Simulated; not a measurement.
# C5H10: up Jacob's ladder to CCSD(T)

How much do the methods differ for C5H10? The plan is to run it at one geometry with functionals of several rungs and with coupled cluster. The yardstick is the atomisation energy at the CCSD(T) limit.

Program: an electronic-structure code, Gaussian basis. Level of theory: functionals in def2-TZVPP, the program's frozen cores in correlated methods. These are calculated values, not measurements.

Plan: LDA (SPW92), PBE-D4, revPBE-D4, BLYP-D4, r2SCAN-D4, B97M-V, PBE0-D4, B3LYP-D4, r2SCANh-D4, r2SCAN0-D4, HSE06-D4, BHLYP-D4, CAM-B3LYP-D4, LC-ωPBE, ωB97X-V, ωB97M-V, B2PLYP, PBE-QIDH; CCSD(T)/def2-SVP; CCSD(T)/def2-TZVPP; MP2/def2-QZVPP; extrapolation to the limit; RPA on PBE.

## 1. The relaxed structure

An earlier PBE0-D4 in a triple-zeta def2 set relaxation fixed the geometry.

SMILES `C/C=C/CC`, 15 atoms, charge 0, spin multiplicity 1.

Atoms are counted from 1 here; the program's logs count them from 0.

Bond lengths: C1–C2 1.491 Å, C1–H6 1.095 Å, C1–H7 1.095 Å, C1–H8 1.092 Å, C2–C3 1.327 Å, C2–H9 1.088 Å, C3–C4 1.495 Å, C3–H10 1.090 Å, C4–C5 1.517 Å, C4–H11 1.098 Å, C4–H12 1.098 Å, C5–H13 1.093 Å, C5–H14 1.093 Å, C5–H15 1.092 Å. Angles: C2–C1–H6 111.2°, C2–C1–H7 111.2°, C2–C1–H8 111.5°, H6–C1–H7 106.6°, H6–C1–H8 108.1°, H7–C1–H8 108.1°, C1–C2–C3 124.7°, C1–C2–H9 116.1°, C3–C2–H9 119.2°, C2–C3–C4 126.6°, C2–C3–H10 118.1°, C4–C3–H10 115.3°, C3–C4–C5 115.7°, C3–C4–H11 108.4°, C3–C4–H12 108.4°, C5–C4–H11 109.5°, C5–C4–H12 109.5°, H11–C4–H12 104.7° and more.

Geometry (Å):

```mol
C5H10
  3D, bonds by distance, orders not assigned

 15 14  0  0  0  0  0  0  0  0999 V2000
   -1.4907    1.4851    1.2607 C   0  0
   -0.5969    0.7144    0.3499 C   0  0
   -0.0429   -0.4551    0.6458 C   0  0
    0.8569   -1.2630   -0.2331 C   0  0
    1.1610   -0.6638   -1.5928 C   0  0
   -2.4751    1.6443    0.8087 H   0  0
   -1.0802    2.4779    1.4720 H   0  0
   -1.6341    0.9680    2.2118 H   0  0
   -0.4007    1.1641   -0.6212 H   0  0
   -0.2517   -0.8899    1.6233 H   0  0
    1.7958   -1.4442    0.3062 H   0  0
    0.4121   -2.2584   -0.3619 H   0  0
    1.6536    0.3073   -1.4985 H   0  0
    0.2490   -0.5191   -2.1774 H   0  0
    1.8221   -1.3185   -2.1641 H   0  0
  1  2  8  0
  2  3  8  0
  3  4  8  0
  4  5  8  0
  1  6  8  0
  1  7  8  0
  1  8  8  0
  2  9  8  0
  3 10  8  0
  4 11  8  0
  4 12  8  0
  5 13  8  0
  5 14  8  0
  5 15  8  0
M  END
```

## 2. LDA

This LDA is Slater exchange with PW92 correlation.

in.yaml

```yaml
crystal:
  periodic: [false, false, false]
  atoms:
    - {symbol: C, position_ang: [-1.490684, 1.485142, 1.260719]}
    - {symbol: C, position_ang: [-0.596928, 0.714437, 0.349895]}
    - {symbol: C, position_ang: [-0.042946, -0.455053, 0.645837]}
    - {symbol: C, position_ang: [0.856918, -1.263004, -0.233061]}
    - {symbol: C, position_ang: [1.161000, -0.663760, -1.592768]}
    - {symbol: H, position_ang: [-2.475144, 1.644315, 0.808663]}
    - {symbol: H, position_ang: [-1.080179, 2.477947, 1.471980]}
    - {symbol: H, position_ang: [-1.634053, 0.967999, 2.211816]}
    - {symbol: H, position_ang: [-0.400732, 1.164057, -0.621194]}
    - {symbol: H, position_ang: [-0.251725, -0.889930, 1.623277]}
    - {symbol: H, position_ang: [1.795787, -1.444196, 0.306215]}
    - {symbol: H, position_ang: [0.412076, -2.258379, -0.361870]}
    - {symbol: H, position_ang: [1.653645, 0.307300, -1.498520]}
    - {symbol: H, position_ang: [0.248966, -0.519118, -2.177369]}
    - {symbol: H, position_ang: [1.822100, -1.318457, -2.164119]}
basis:
  gaussian: {orbitals: def2-TZVPP}
hamiltonian: {xc: lda}
output: {orbitals: {seedname: orbitals}}
```

Started as:

```bash
dft run in.yaml --threads 4 --pin off --events-out ev --progress --plain --max-ram 10444MiB
```

The runs that follow: PBE-D4 (GGA); revPBE-D4 (GGA); BLYP-D4 (GGA); r2SCAN-D4 (meta-GGA); B97M-V (meta-GGA); PBE0-D4 (hybrid); B3LYP-D4 (hybrid); r2SCANh-D4 (hybrid); r2SCAN0-D4 (hybrid); HSE06-D4 (hybrid); BHLYP-D4 (hybrid); CAM-B3LYP-D4 (range-separated); LC-ωPBE (range-separated); ωB97X-V (range-separated); ωB97M-V (range-separated); B2PLYP (double hybrid); PBE-QIDH (double hybrid); CCSD(T) in def2-SVP; CCSD(T) in def2-TZVPP; MP2 in def2-QZVPP; RPA on PBE orbitals.

**Question.** What will the summary of the whole plan be? Wanted: atomisation energy, CCSD(T)/CBS; farthest beyond LDA; mean size of error, GGA; mean size of error, meta-GGA; mean size of error, hybrid; mean size of error, range-separated; mean size of error, double hybrid; gap, smallest and largest; T1 diagnostic.

The runs gave:

```
                               quantity                                                                                             value
        atomisation energy, CCSD(T)/CBS                                                                                     6067.8 kJ/mol
 functionals within 30.3 kJ/mol (0.5 %)  revPBE-D4, BLYP-D4, r2SCAN-D4, B97M-V, B3LYP-D4, r2SCANh-D4, LC-ωPBE, ωB97X-V, ωB97M-V, PBE-QIDH
                    farthest beyond LDA                                                                            PBE-D4 (+122.5 kJ/mol)
                mean size of error, GGA                                                                                       46.9 kJ/mol
           mean size of error, meta-GGA                                                                                       18.7 kJ/mol
             mean size of error, hybrid                                                                                       46.3 kJ/mol
    mean size of error, range-separated                                                                                       15.1 kJ/mol
      mean size of error, double hybrid                                                                                       23.2 kJ/mol
              gap, smallest and largest                                                         5.45 eV (LDA (SPW92)), 12.72 eV (LC-ωPBE)
                          T1 diagnostic                                                                                            0.0094
triples share of the correlation energy                                                                                             4.0 %
```

What this shows: The LDA atomisation energy is off by 803.0 kJ/mol (13 %): it overbinds. PBE-D4 misses by +122.5 kJ/mol. Double hybrids carry the basis error of their MP2 part in triple zeta, and no dispersion term here, so their miss is partly the set-up's. The rungs range-separated, meta-GGA, double hybrid miss on average by less than the doubt on the reference (30.3 kJ/mol), so they tie. The reference freezes the cores and leaves out relativity and excitations past (T), so misses under about 30.3 kJ/mol can't be ranked. Hartree-Fock recovers 76 % of the binding; the rest is correlation. CCSD(T) in def2-SVP is off by -209.7 kJ/mol, so the small basis spoils what the method gains. Orbital gaps span 5.5 to 12.7 eV; exact exchange widens them. Against the measured enthalpy of formation, CCSD(T)/CBS is off by +10.3 kJ/mol and PBE-D4 by -112.2 kJ/mol. Left out at every level are anharmonicity, which would lower the calculated values a little, and the spin-orbit lowering of the C atoms, which would raise them a little; core-valence correlation, missing in the reference, would lower it.

**Sources of the measured values.**

CRC Handbook of Chemistry and Physics reports, for the gas of C5H10 at 298.15 K: enthalpy of formation -27.6 kJ/mol.

Cost: 23 of the runs behind this (inputs of 15 atoms) took 1 s to 3.2 min of wall time each (median 2 s), on 4 threads of AMD EPYC 9R45. Among them: BLYP-D4/def2-TZVPP single point, 1 s; PBE-D4/def2-TZVPP single point, 1.3 s; r2SCANh-D4/def2-TZVPP single point, 1.9 s; B3LYP-D4/def2-TZVPP single point, 2.2 s; wB97M-V/def2-TZVPP single point, 4.6 s; CCSD(T)/def2-TZVPP single point, 3.2 min. This isn't a like-for-like benchmark. The hosts were shared with other jobs. The program was a development build.
